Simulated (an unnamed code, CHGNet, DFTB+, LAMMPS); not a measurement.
# Equilibrium lattice constant a of bcc Rb: levels of theory against measurement

Reference value: 5.576 Å (measured, low-temperature or extrapolated to 0 K; zero-point anharmonic expansion removed; as tabulated in Csonka et al. (2009), arXiv:0903.4037).

Q: What do Lennard-Jones uff-vdw, GFN1-xTB, CHGNet-r²SCAN, LDA, PBE, r²SCAN, PBE0 give, and how far is each from the reference?

A: 
| level (code) | value (Å) | error (%) |
|---|---|---|
| Lennard-Jones uff-vdw (LAMMPS) | 4.528 | -18.8 |
| GFN1-xTB (DFTB+) | 5.998 | +7.57 |
| CHGNet-r²SCAN (CHGNet) | 5.653 | +1.38 |
| LDA (unnamed code) | 5.376 | -3.59 |
| PBE (unnamed code) | 5.670 | +1.69 |
| r²SCAN (unnamed code) | 5.747 | +3.07 |
| PBE0 (unnamed code) | 5.734 | +2.83 |

Leaving aside Lennard-Jones uff-vdw, which can be fitted to such values or carry a doubt: The best agreement in this table is that of CHGNet-r²SCAN (+1.38 %). GFN1-xTB (+7.57 %) lies farthest from it. Every level misses the reference by more than 1 %.

Lennard-Jones uff-vdw: the cell moved over 20 % in volume from its start. Lennard-Jones uff-vdw: this is a force field's van der Waals term alone, without bonds or charges. Lennard-Jones uff-vdw: pair potentials favour close packing, so symmetry can be all that holds this lattice. GFN1-xTB: the method was fitted mainly to molecules. Cutoffs and k meshes differ between the levels. The unnamed code's density-functional and Hartree–Fock values are scalar-relativistic unless marked +SOC, with PAW data made under PBE.

Machine-learned potentials (CHGNet-r²SCAN) are trained on DFT data, which may include these solids.

Differences are worked out from the printed values.

The unnamed code is a quantum-chemistry and plane-wave program.
